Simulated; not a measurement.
# SiN+ (triplet): from Hartree-Fock to the top rungs at distance Si1–N2 = 4.918 Å, 6-31G, part 2 of 3

Gaussian basis; 6-31G, core rule «outside noble gas», up to 6 orbitals frozen. Earlier steps stand in the parts before.

## (10) CCSDTQ on ROHF

The input, in.yaml:

```yaml
crystal:
  periodic: [false, false, false]
  atoms:
    - {symbol: Si, position_ang: [0.000000, 0.000000, 0.000000]}
    - {symbol: N, position_ang: [0.000000, 0.000000, 4.918000]}
basis:
  gaussian: {orbitals: 6-31G}
total_charge: 1
magnetization: {spin_polarized: false, initial_magnetization: 2}
correlation: {method: ccsdtq, electrons: outside_noble_gas}
```

On the command line:

```console
$ dft run in.yaml --threads 1 --pin off --events-out ev --progress --plain --max-ram 2393MiB
```

The program printed, shortened:

```text
Functional definition: HF
  name "HF"
  cite "Fock, Z. Phys. 61, 126 (1930) doi:10.1007/BF01340294"
  parent pbe
[...]
427 factors; integrals over basis functions are off by at most 5.2e-8 eV
[...]
mean field -9327.83981610 eV, -342.7917906047 hartree, gradient 4.0e-11 eV, S^2 2.000000; 35 other end points of the search recorded, 0 dependent functions left out
[...]
determinant -9327.83981610 eV, -342.7917906047 hartree, with singles and doubles -9330.31959584 eV, -342.8829208292 hartree
[...]
reference -9325.77762343 eV, -342.7160064220 hartree; 5, 3 occupied and 11, 13 virtual orbitals, 427 factors
second order -5.14761929 eV of doubles, -0.14208374 eV of singles
cycle   1  -7.63382466 eV  change    6.0e-6 eV  update   8.5e-3
[...]
the amplitudes didn't converge, or were refused; trying again from first-order amplitudes
[...]
cycle 218  -7.64472477 eV  change    4.0e-7 eV  update   2.8e-8
WARN: these amplitudes may be one of several solutions (largest doubles amplitude 0.74, level shift 10.85 eV)
Total energy: -9333.42234820 eV, -342.9969448755 hartree
```

Wall time 4 min (1 thread of Arm Neoverse V1, shared host); peak memory 0.27 GiB.

From the report: correlation -7.6447 eV; T1 0.241; largest double amplitude 0.74. The report flags that the cluster equations may have other roots.

## (11) CCSDTQ on UHF

in.yaml, as its differences from that of step 10:

```diff
@@ -8,3 +8,3 @@
 total_charge: 1
-magnetization: {spin_polarized: false, initial_magnetization: 2}
+magnetization: {spin_polarized: true, initial_magnetization: 2}
 correlation: {method: ccsdtq, electrons: outside_noble_gas}
```

Same command.

The program printed, shortened:

```text
Functional definition: HF
  name "HF"
  cite "Fock, Z. Phys. 61, 126 (1930) doi:10.1007/BF01340294"
  parent pbe
[...]
427 factors; integrals over basis functions are off by at most 5.2e-8 eV
[...]
mean field -9331.66849172 eV, -342.9324918387 hartree, gradient 1.1e-6 eV, S^2 3.004658; 16 other end points of the search recorded, 0 dependent functions left out
[...]
6 core orbitals not correlated: weight in the atoms' cores, before any rotation towards them, 1.000 or more for the frozen orbitals, at most 0.000 for the correlated occupied ones
reference -9331.66849172 eV, -342.9324918387 hartree; 5, 3 occupied and 11, 13 virtual orbitals, 427 factors
second order -1.21422315 eV of doubles, -0.00000000 eV of singles
cycle   1  -1.55435496 eV  change   -3.4e-1 eV  update   5.5e-2
[...]
cycle  86  -1.75835397 eV  change   2.8e-11 eV  update   7.3e-7
Total energy: -9333.42684569 eV, -342.9971101552 hartree
```

It took 65 s on 1 thread of Arm Neoverse V1, shared host.

From the report: ⟨S²⟩ of the determinant 3.005 (pure triplet: 2.00); correlation -1.7584 eV; T1 0.004; largest double amplitude 0.12. 

## (12) CASSCF and MRCISD+Q, 4 electrons in 4 orbitals

The input, in.yaml:

```yaml
crystal:
  periodic: [false, false, false]
  atoms:
    - {symbol: Si, position_ang: [0.000000, 0.000000, 0.000000]}
    - {symbol: N, position_ang: [0.000000, 0.000000, 4.918000]}
basis:
  gaussian: {orbitals: 6-31G}
total_charge: 1
magnetization: {spin_polarized: false, initial_magnetization: 2}
correlation: {method: fic_mrcisd_q, electrons: outside_noble_gas, active_space: {window: {electrons: 4, orbitals: 4}}}
```

The command is unchanged.

The program printed:

```text
Functional definition: HF
  name "HF"
  cite "Fock, Z. Phys. 61, 126 (1930) doi:10.1007/BF01340294"
  parent pbe
  exchange = exact_x
  correlation = 0
272 factors; integrals over basis functions are off by at most 2.4e-4 eV
mean field evaluation 1: about -9315.0113 eV, gradient 3.5e1 eV
mean field evaluation 2: about -9315.0663 eV, gradient 3.5e1 eV
mean field evaluation 4: about -9316.3773 eV, gradient 2.7e1 eV
mean field evaluation 8: about -9316.3774 eV, gradient 2.7e1 eV
mean field evaluation 16: about -9325.7776 eV, gradient 2.4e-6 eV
mean field evaluation 32: about -9327.8398 eV, gradient 2.4e-5 eV
mean field evaluation 64: about -9327.8185 eV, gradient 6.8e-7 eV
mean field evaluation 96: about -9326.0392 eV, gradient 2.0e1 eV
mean field evaluation 128: about -9327.8374 eV, gradient 3.7e-2 eV
mean field evaluation 160: about -9327.8049 eV, gradient 1.8e-1 eV
mean field evaluation 192: about -9327.7732 eV, gradient 1.7e-1 eV
mean field evaluation 224: about -9327.7737 eV, gradient 1.1e-3 eV
mean field evaluation 256: about -9327.7738 eV, gradient 1.5e-2 eV
mean field evaluation 288: about -9327.8395 eV, gradient 1.4e-3 eV
mean field evaluation 320: about -9327.8398 eV, gradient 1.1e-2 eV
mean field evaluation 352: about -9327.8373 eV, gradient 4.4e-1 eV
mean field evaluation 384: about -9327.7700 eV, gradient 1.0e-2 eV
mean field evaluation 416: about -9327.0949 eV, gradient 1.1e1 eV
mean field evaluation 448: about -9327.7093 eV, gradient 6.6e-1 eV
mean field evaluation 480: about -9327.7689 eV, gradient 1.1e-2 eV
mean field evaluation 512: about -9319.6738 eV, gradient 3.0e1 eV
mean field evaluation 544: about -9327.7784 eV, gradient 2.1e-1 eV
mean field evaluation 576: about -9327.8399 eV, gradient 5.5e-2 eV
mean field -9327.83980396 eV, -342.7917901585 hartree, gradient 1.1e-6 eV, S^2 2.000000; 32 other end points of the search recorded, 0 dependent functions left out
reference -9327.83980396 eV, -342.7917901585 hartree; 11, 9 occupied and 11, 13 virtual orbitals, 272 factors
state -9331.58754403 eV, -342.9295170659 hartree
contracted CI cycle   1: correlation 0.00000000 eV, 0.0000000000 hartree, residual 9.20e0 eV
contracted CI cycle   2: correlation -1.73267193 eV, -0.0636745189 hartree, residual 1.35e0 eV
contracted CI cycle   3: correlation -1.77249411 eV, -0.0651379572 hartree, residual 2.21e-1 eV
contracted CI cycle   4: correlation -1.77367173 eV, -0.0651812337 hartree, residual 3.35e-2 eV
contracted CI cycle   5: correlation -1.77369637 eV, -0.0651821395 hartree, residual 9.16e-3 eV
contracted CI cycle   6: correlation -1.77369841 eV, -0.0651822143 hartree, residual 2.71e-3 eV
contracted CI cycle   7: correlation -1.77369862 eV, -0.0651822219 hartree, residual 1.14e-3 eV
state -9331.58754403 eV, -342.9295170659 hartree; corrected -9333.45365478 eV, -342.9980953712 hartree
state -9328.35550753 eV, -342.8107419154 hartree
contracted CI cycle   1: correlation 0.00000000 eV, 0.0000000000 hartree, residual 9.47e0 eV
contracted CI cycle   2: correlation -1.78629625 eV, -0.0656451763 hartree, residual 1.53e0 eV
contracted CI cycle   3: correlation -1.84599755 eV, -0.0678391586 hartree, residual 4.45e-1 eV
contracted CI cycle   4: correlation -1.85648107 eV, -0.0682244209 hartree, residual 5.05e-1 eV
contracted CI cycle   5: correlation -1.87491461 eV, -0.0689018410 hartree, residual 6.83e-1 eV
contracted CI cycle   6: correlation -1.89969301 eV, -0.0698124304 hartree, residual 4.07e-1 eV
contracted CI cycle   7: correlation -1.90428571 eV, -0.0699812092 hartree, residual 1.55e-1 eV
contracted CI cycle   8: correlation -1.90493696 eV, -0.0700051420 hartree, residual 6.43e-2 eV
contracted CI cycle   9: correlation -1.90505963 eV, -0.0700096502 hartree, residual 3.48e-2 eV
contracted CI cycle  10: correlation -1.90510275 eV, -0.0700112349 hartree, residual 1.83e-2 eV
contracted CI cycle  11: correlation -1.90511274 eV, -0.0700116019 hartree, residual 5.86e-3 eV
contracted CI cycle  12: correlation -1.90511399 eV, -0.0700116479 hartree, residual 4.12e-3 eV
contracted CI cycle  13: correlation -1.90511577 eV, -0.0700117133 hartree, residual 7.32e-3 eV
contracted CI cycle  14: correlation -1.90512054 eV, -0.0700118884 hartree, residual 1.08e-2 eV
contracted CI cycle  15: correlation -1.90513479 eV, -0.0700124121 hartree, residual 2.39e-2 eV
contracted CI cycle  16: correlation -1.90509378 eV, -0.0700109051 hartree, residual 2.89e-2 eV
contracted CI cycle  17: correlation -1.90510707 eV, -0.0700113936 hartree, residual 9.25e-3 eV
contracted CI cycle  18: correlation -1.90511011 eV, -0.0700115053 hartree, residual 6.10e-3 eV
contracted CI cycle  19: correlation -1.90511218 eV, -0.0700115812 hartree, residual 5.57e-3 eV
contracted CI cycle  20: correlation -1.90511305 eV, -0.0700116134 hartree, residual 2.71e-3 eV
contracted CI cycle  21: correlation -1.90511323 eV, -0.0700116198 hartree, residual 9.11e-4 eV
state -9328.35550753 eV, -342.8107419154 hartree; corrected -9330.42805953 eV, -342.8869067964 hartree
state -9331.58754403 eV, -342.9295170659 hartree; corrected -9333.45365478 eV, -342.9980953712 hartree
state -9328.13400621 eV, -342.8026018920 hartree
contracted CI cycle   1: correlation 0.00000000 eV, 0.0000000000 hartree, residual 9.42e0 eV
contracted CI cycle   2: correlation -1.95415629 eV, -0.0718139192 hartree, residual 2.11e0 eV
contracted CI cycle   3: correlation -2.04401377 eV, -0.0751161206 hartree, residual 5.17e-1 eV
contracted CI cycle   4: correlation -2.05732634 eV, -0.0756053484 hartree, residual 5.90e-1 eV
contracted CI cycle   5: correlation -2.09089580 eV, -0.0768390035 hartree, residual 8.70e-1 eV
contracted CI cycle   6: correlation -2.11634393 eV, -0.0777742050 hartree, residual 4.55e-1 eV
contracted CI cycle   7: correlation -2.12122519 eV, -0.0779535880 hartree, residual 1.92e-1 eV
contracted CI cycle   8: correlation -2.12221348 eV, -0.0779899070 hartree, residual 1.06e-1 eV
contracted CI cycle   9: correlation -2.12250825 eV, -0.0780007397 hartree, residual 4.94e-2 eV
contracted CI cycle  10: correlation -2.12256161 eV, -0.0780027006 hartree, residual 1.86e-2 eV
contracted CI cycle  11: correlation -2.12256988 eV, -0.0780030044 hartree, residual 8.04e-3 eV
contracted CI cycle  12: correlation -2.12257201 eV, -0.0780030828 hartree, residual 5.37e-3 eV
contracted CI cycle  13: correlation -2.12257303 eV, -0.0780031200 hartree, residual 4.63e-3 eV
contracted CI cycle  14: correlation -2.12257457 eV, -0.0780031766 hartree, residual 7.31e-3 eV
contracted CI cycle  15: correlation -2.12259151 eV, -0.0780037992 hartree, residual 4.40e-2 eV
contracted CI cycle  16: correlation -2.12256123 eV, -0.0780026865 hartree, residual 1.26e-2 eV
contracted CI cycle  17: correlation -2.12256498 eV, -0.0780028243 hartree, residual 6.98e-3 eV
contracted CI cycle  18: correlation -2.12256725 eV, -0.0780029076 hartree, residual 7.25e-3 eV
contracted CI cycle  19: correlation -2.12256967 eV, -0.0780029966 hartree, residual 5.02e-3 eV
contracted CI cycle  20: correlation -2.12257038 eV, -0.0780030226 hartree, residual 2.60e-3 eV
contracted CI cycle  21: correlation -2.12257059 eV, -0.0780030304 hartree, residual 1.69e-3 eV
contracted CI cycle  22: correlation -2.12257070 eV, -0.0780030346 hartree, residual 1.35e-3 eV
contracted CI cycle  23: correlation -2.12257076 eV, -0.0780030367 hartree, residual 7.62e-4 eV
contracted CI cycle  24: correlation -2.12257078 eV, -0.0780030373 hartree, residual 5.31e-4 eV
contracted CI cycle  25: correlation -2.12257079 eV, -0.0780030378 hartree, residual 4.91e-4 eV
contracted CI cycle  26: correlation -2.12257080 eV, -0.0780030382 hartree, residual 3.63e-4 eV
contracted CI cycle  27: correlation -2.12257080 eV, -0.0780030383 hartree, residual 2.77e-4 eV
contracted CI cycle  28: correlation -2.12257081 eV, -0.0780030384 hartree, residual 1.83e-4 eV
contracted CI cycle  29: correlation -2.12257081 eV, -0.0780030385 hartree, residual 1.30e-4 eV
contracted CI cycle  30: correlation -2.12257081 eV, -0.0780030385 hartree, residual 5.92e-5 eV
state -9328.13400621 eV, -342.8026018920 hartree; corrected -9330.50247718 eV, -342.8896415946 hartree
state -9331.58754403 eV, -342.9295170659 hartree; corrected -9333.45365478 eV, -342.9980953712 hartree
state -9328.22975241 eV, -342.8061204998 hartree
contracted CI cycle   1: correlation 0.00000000 eV, 0.0000000000 hartree, residual 1.00e1 eV
contracted CI cycle   2: correlation -1.86405267 eV, -0.0685026723 hartree, residual 2.13e0 eV
contracted CI cycle   3: correlation -1.98329486 eV, -0.0728847417 hartree, residual 6.15e-1 eV
contracted CI cycle   4: correlation -2.00152747 eV, -0.0735547780 hartree, residual 4.97e-1 eV
contracted CI cycle   5: correlation -2.01717771 eV, -0.0741299136 hartree, residual 6.21e-1 eV
contracted CI cycle   6: correlation -2.03924860 eV, -0.0749410038 hartree, residual 5.98e-1 eV
contracted CI cycle   7: correlation -2.05297030 eV, -0.0754452668 hartree, residual 3.58e-1 eV
contracted CI cycle   8: correlation -2.05639340 eV, -0.0755710635 hartree, residual 1.24e-1 eV
contracted CI cycle   9: correlation -2.05669491 eV, -0.0755821440 hartree, residual 3.67e-2 eV
contracted CI cycle  10: correlation -2.05672281 eV, -0.0755831690 hartree, residual 9.94e-3 eV
contracted CI cycle  11: correlation -2.05672506 eV, -0.0755832520 hartree, residual 4.36e-3 eV
contracted CI cycle  12: correlation -2.05672604 eV, -0.0755832879 hartree, residual 4.78e-3 eV
contracted CI cycle  13: correlation -2.05672874 eV, -0.0755833871 hartree, residual 1.14e-2 eV
contracted CI cycle  14: correlation -2.05670791 eV, -0.0755826214 hartree, residual 3.17e-2 eV
contracted CI cycle  15: correlation -2.05671959 eV, -0.0755830507 hartree, residual 6.64e-3 eV
contracted CI cycle  16: correlation -2.05672119 eV, -0.0755831098 hartree, residual 4.13e-3 eV
contracted CI cycle  17: correlation -2.05672182 eV, -0.0755831329 hartree, residual 3.04e-3 eV
contracted CI cycle  18: correlation -2.05672246 eV, -0.0755831565 hartree, residual 3.57e-3 eV
contracted CI cycle  19: correlation -2.05672297 eV, -0.0755831751 hartree, residual 1.99e-3 eV
contracted CI cycle  20: correlation -2.05672307 eV, -0.0755831788 hartree, residual 7.92e-4 eV
contracted CI cycle  21: correlation -2.05672309 eV, -0.0755831795 hartree, residual 5.79e-4 eV
contracted CI cycle  22: correlation -2.05672311 eV, -0.0755831803 hartree, residual 7.11e-4 eV
contracted CI cycle  23: correlation -2.05672314 eV, -0.0755831813 hartree, residual 6.25e-4 eV
contracted CI cycle  24: correlation -2.05672315 eV, -0.0755831818 hartree, residual 3.61e-4 eV
contracted CI cycle  25: correlation -2.05672316 eV, -0.0755831819 hartree, residual 2.11e-4 eV
contracted CI cycle  26: correlation -2.05672316 eV, -0.0755831820 hartree, residual 1.47e-4 eV
contracted CI cycle  27: correlation -2.05672316 eV, -0.0755831820 hartree, residual 1.01e-4 eV
contracted CI cycle  28: correlation -2.05672316 eV, -0.0755831820 hartree, residual 9.18e-5 eV
contracted CI cycle  29: correlation -2.05672316 eV, -0.0755831820 hartree, residual 7.98e-5 eV
contracted CI cycle  30: correlation -2.05672316 eV, -0.0755831820 hartree, residual 6.75e-5 eV
contracted CI cycle  31: correlation -2.05672316 eV, -0.0755831820 hartree, residual 7.02e-5 eV
contracted CI cycle  32: correlation -2.05672316 eV, -0.0755831820 hartree, residual 1.10e-4 eV
contracted CI cycle  33: correlation -2.05672316 eV, -0.0755831819 hartree, residual 5.68e-4 eV
contracted CI cycle  34: correlation -2.05672316 eV, -0.0755831820 hartree, residual 6.57e-5 eV
contracted CI cycle  35: correlation -2.05672316 eV, -0.0755831820 hartree, residual 2.57e-5 eV
contracted CI cycle  36: correlation -2.05672316 eV, -0.0755831820 hartree, residual 1.09e-5 eV
state -9328.22975241 eV, -342.8061204998 hartree; corrected -9330.54457055 eV, -342.8911884974 hartree
state -9331.58754403 eV, -342.9295170659 hartree; corrected -9333.45365478 eV, -342.9980953712 hartree
state -9328.12482686 eV, -342.8022645568 hartree
contracted CI cycle   1: correlation 0.00000000 eV, 0.0000000000 hartree, residual 9.44e0 eV
contracted CI cycle   2: correlation -1.96342805 eV, -0.0721546499 hartree, residual 2.11e0 eV
contracted CI cycle   3: correlation -2.05264464 eV, -0.0754332990 hartree, residual 5.10e-1 eV
contracted CI cycle   4: correlation -2.06551052 eV, -0.0759061116 hartree, residual 5.89e-1 eV
contracted CI cycle   5: correlation -2.09605997 eV, -0.0770287830 hartree, residual 8.72e-1 eV
contracted CI cycle   6: correlation -2.12398555 eV, -0.0780550293 hartree, residual 4.48e-1 eV
contracted CI cycle   7: correlation -2.12892058 eV, -0.0782363881 hartree, residual 1.64e-1 eV
contracted CI cycle   8: correlation -2.12971891 eV, -0.0782657263 hartree, residual 9.43e-2 eV
contracted CI cycle   9: correlation -2.12997922 eV, -0.0782752927 hartree, residual 5.09e-2 eV
contracted CI cycle  10: correlation -2.13003783 eV, -0.0782774466 hartree, residual 2.18e-2 eV
contracted CI cycle  11: correlation -2.13004841 eV, -0.0782778352 hartree, residual 7.47e-3 eV
contracted CI cycle  12: correlation -2.13005002 eV, -0.0782778943 hartree, residual 4.49e-3 eV
contracted CI cycle  13: correlation -2.13005092 eV, -0.0782779274 hartree, residual 5.20e-3 eV
contracted CI cycle  14: correlation -2.13005384 eV, -0.0782780350 hartree, residual 1.14e-2 eV
contracted CI cycle  15: correlation -2.13126176 eV, -0.0783224252 hartree, residual 1.97e0 eV
contracted CI cycle  16: correlation -2.13003853 eV, -0.0782774721 hartree, residual 1.19e-2 eV
contracted CI cycle  17: correlation -2.13004286 eV, -0.0782776314 hartree, residual 7.78e-3 eV
contracted CI cycle  18: correlation -2.13004582 eV, -0.0782777399 hartree, residual 7.31e-3 eV
contracted CI cycle  19: correlation -2.13004794 eV, -0.0782778179 hartree, residual 4.98e-3 eV
contracted CI cycle  20: correlation -2.13004877 eV, -0.0782778487 hartree, residual 3.49e-3 eV
contracted CI cycle  21: correlation -2.13004925 eV, -0.0782778661 hartree, residual 2.62e-3 eV
contracted CI cycle  22: correlation -2.13004958 eV, -0.0782778784 hartree, residual 2.72e-3 eV
contracted CI cycle  23: correlation -2.13004996 eV, -0.0782778923 hartree, residual 3.04e-3 eV
contracted CI cycle  24: correlation -2.13005092 eV, -0.0782779277 hartree, residual 6.21e-3 eV
contracted CI cycle  25: correlation -2.13003750 eV, -0.0782774343 hartree, residual 4.02e-2 eV
contracted CI cycle  26: correlation -2.13004730 eV, -0.0782777946 hartree, residual 4.84e-3 eV
contracted CI cycle  27: correlation -2.13004804 eV, -0.0782778216 hartree, residual 3.11e-3 eV
contracted CI cycle  28: correlation -2.13004836 eV, -0.0782778333 hartree, residual 2.07e-3 eV
contracted CI cycle  29: correlation -2.13004851 eV, -0.0782778391 hartree, residual 1.50e-3 eV
contracted CI cycle  30: correlation -2.13004861 eV, -0.0782778424 hartree, residual 1.22e-3 eV
contracted CI cycle  31: correlation -2.13004867 eV, -0.0782778450 hartree, residual 1.22e-3 eV
contracted CI cycle  32: correlation -2.13004874 eV, -0.0782778472 hartree, residual 9.62e-4 eV
contracted CI cycle  33: correlation -2.13004877 eV, -0.0782778486 hartree, residual 8.10e-4 eV
contracted CI cycle  34: correlation -2.13004884 eV, -0.0782778512 hartree, residual 1.75e-3 eV
contracted CI cycle  35: correlation -2.13004511 eV, -0.0782777141 hartree, residual 4.54e-2 eV
contracted CI cycle  36: correlation -2.13004856 eV, -0.0782778408 hartree, residual 1.38e-3 eV
contracted CI cycle  37: correlation -2.13004860 eV, -0.0782778422 hartree, residual 6.26e-4 eV
contracted CI cycle  38: correlation -2.13004861 eV, -0.0782778426 hartree, residual 3.56e-4 eV
contracted CI cycle  39: correlation -2.13004862 eV, -0.0782778429 hartree, residual 4.30e-4 eV
contracted CI cycle  40: correlation -2.13004863 eV, -0.0782778432 hartree, residual 4.04e-4 eV
contracted CI cycle  41: correlation -2.13004863 eV, -0.0782778434 hartree, residual 2.68e-4 eV
contracted CI cycle  42: correlation -2.13004863 eV, -0.0782778435 hartree, residual 2.94e-4 eV
contracted CI cycle  43: correlation -2.13004864 eV, -0.0782778437 hartree, residual 4.32e-4 eV
contracted CI cycle  44: correlation -2.13004867 eV, -0.0782778446 hartree, residual 1.19e-3 eV
contracted CI cycle  45: correlation -2.13004860 eV, -0.0782778423 hartree, residual 9.31e-4 eV
contracted CI cycle  46: correlation -2.13004862 eV, -0.0782778429 hartree, residual 3.03e-4 eV
contracted CI cycle  47: correlation -2.13004862 eV, -0.0782778430 hartree, residual 1.65e-4 eV
contracted CI cycle  48: correlation -2.13004862 eV, -0.0782778430 hartree, residual 1.26e-4 eV
contracted CI cycle  49: correlation -2.13004862 eV, -0.0782778430 hartree, residual 1.18e-4 eV
contracted CI cycle  50: correlation -2.13004862 eV, -0.0782778431 hartree, residual 1.08e-4 eV
state -9328.12482686 eV, -342.8022645568 hartree; corrected -9330.50003264 eV, -342.8895517596 hartree
state -9331.58754403 eV, -342.9295170659 hartree; corrected -9333.45365478 eV, -342.9980953712 hartree
1 active orbitals were swapped for others, from the solution at -9328.35516368 eV, -342.8107292790 hartree to that at -9331.58754403 eV, -342.9295170658 hartree; typed "places" are swapped only where nearly empty or full, and so, without "given_window_search", are "orbital_numbers", "shells" and a window whose orbitals a file names under [Active]
Total energy: -9333.45365478 eV, -342.9980953712 hartree
```

It took 4.9 s on 1 thread of Arm Neoverse V1, shared host.

From the report: 10 determinants; active occupations 1.00, 1.00, 1.00, 1.00.

## (13) CASSCF and NEVPT2, 4 electrons in 4 orbitals

in.yaml, as its differences from that of step 12:

```diff
@@ -9,2 +9,2 @@
 magnetization: {spin_polarized: false, initial_magnetization: 2}
-correlation: {method: fic_mrcisd_q, electrons: outside_noble_gas, active_space: {window: {electrons: 4, orbitals: 4}}}
+correlation: {method: sc_nevpt2, electrons: outside_noble_gas, active_space: {window: {electrons: 4, orbitals: 4}}}
```

Same command.

The program printed, shortened:

```text
Functional definition: HF
  name "HF"
  cite "Fock, Z. Phys. 61, 126 (1930) doi:10.1007/BF01340294"
  parent pbe
[...]
272 factors; integrals over basis functions are off by at most 2.4e-4 eV
[...]
mean field -9327.83980396 eV, -342.7917901585 hartree, gradient 1.1e-6 eV, S^2 2.000000; 32 other end points of the search recorded, 0 dependent functions left out
[...]
state -9328.22975241 eV, -342.8061204998 hartree; corrected -9329.59375526 eV, -342.8562466800 hartree
state -9331.58754403 eV, -342.9295170659 hartree; corrected -9332.80865179 eV, -342.9743919485 hartree
state -9328.12482686 eV, -342.8022645568 hartree
state -9328.12482686 eV, -342.8022645568 hartree; corrected -9329.56436618 eV, -342.8551666514 hartree
state -9331.58754403 eV, -342.9295170659 hartree; corrected -9332.80865179 eV, -342.9743919485 hartree
[...]
Total energy: -9332.80865179 eV, -342.9743919485 hartree
```

It took 3.9 s on 1 thread of Arm Neoverse V1, shared host.

From the report: 10 determinants; active occupations 1.00, 1.00, 1.00, 1.00.

(Part 2 of 3 ends here.)
